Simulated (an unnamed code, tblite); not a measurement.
## Black phosphorus, band gap

Reference value: 0.35 eV (measured, temperature not stated, no zero-point or thermal correction; as tabulated in Das et al. (2018), arXiv:1807.05623).

Question: What do GFN2-xTB, LDA, BLYP, PBE, PBE-D3(BJ), PBE-D4, rVV10, r²SCAN, r²SCAN-D4, r²SCAN+rVV10, HSE06, r²SCAN0 give, and how far is each from the reference?

Answer: 
```csv
level (code),value (eV),cell (Å³/atom),difference (eV)
GFN2-xTB (tblite),0.55,17.71,+0.20
LDA (unnamed code),0.00,18.97,-0.35
BLYP (unnamed code),0.00,18.97,-0.35
PBE (unnamed code),0.00,18.97,-0.35
PBE-D3(BJ) (unnamed code),0.00,17.63,-0.35
PBE-D4 (unnamed code),0.00,17.71,-0.35
rVV10 (unnamed code),0.05,20.42,-0.30
r²SCAN (unnamed code),0.00,18.97,-0.35
r²SCAN-D4 (unnamed code),0.02,19.69,-0.33
r²SCAN+rVV10 (unnamed code),0.03,19.71,-0.32
HSE06 (unnamed code),0.13 (direct),18.97,-0.22
r²SCAN0 (unnamed code),0.81 (direct),18.97,+0.46
```

Leaving aside GFN2-xTB, which can be fitted to such values or carry a doubt: With a margin of 0.15 eV (twice that across the reference) picked here for doubts on the reference and the settings, and for temperature and zero-point motion, these levels can't be ranked. No gap at all, against the measurement: LDA, BLYP, PBE, PBE-D3(BJ), PBE-D4, r²SCAN.

Density-functional values are differences of (generalised) Kohn–Sham levels of a static lattice; semilocal ones lie below quasiparticle gaps as a rule. Measured values hold zero-point and thermal shifts unless a correction is named. A gap of zero means that the bands touch or overlap; how far they overlap is not shown.  GFN2-xTB, PBE-D3(BJ), PBE-D4, rVV10, r²SCAN-D4, r²SCAN+rVV10: the gap is read on the k mesh or supercell of the run alone and can be too large. GFN2-xTB: the method was fitted mainly to molecules. Values are at the level's own relaxed cell; LDA at the measured cell (atoms relaxed with PBEsol); BLYP at the measured cell (atoms relaxed with PBEsol); PBE at the measured cell (atoms relaxed with PBEsol); r²SCAN at the measured cell (atoms relaxed with PBEsol); HSE06 at the measured cell (atoms relaxed with PBEsol); r²SCAN0 at the measured cell (atoms relaxed with PBEsol). Cutoffs and k meshes differ between the levels. The unnamed code's density-functional and Hartree–Fock values are scalar-relativistic unless marked +SOC, with PAW data made under PBE.

Differences are worked out from the printed values.

The unnamed code is a program for electronic structure.
